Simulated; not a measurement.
KI (rock salt, space group No. 225), LDA in a plane-wave PAW code, all energies at zero smearing, with the estimated change up to a 700 eV cutoff added, with one set of potentials and settings (totals compare only within such a set). Cell of 2 atoms (1 K, 1 I): -8855.099 eV.

| element | reference phase | E (eV/atom) |
|---|---|---|
| K | R-3m, 3 atoms in the cell | -1496.2508 |
| I | Cmce, 4 atoms in the cell | -7355.8618 |

Formation energy per atom, worked out: (-8855.099 − 1×(-1496.2508) − 1×(-7355.8618))/2 = -1.493 eV/atom (-144 kJ per mol of atoms), at 0 K, without zero-point energy or fitted corrections.

Measured, for comparison: ΔH_f (eV/atom) -1.70 [room temperature; 298 K; as given in Amanda Wang, Ryan Kingsbury, Matthew McDermott et al., Scientific Reports (2021), doi:10.1038/s41598-021-94550-5] against -1.49. The calculation is for a static lattice.

Space group Fm-3m (rock salt). The cell was relaxed with LDA under the symmetry of its start; phonons on a q-mesh show no instability. The references are the lowest solids computed at this level, not always the standard phases. Scalar-relativistic: spin–orbit coupling is off unless named, which matters more the heavier the elements.

Potentials: the later of the program's two PAW sets.
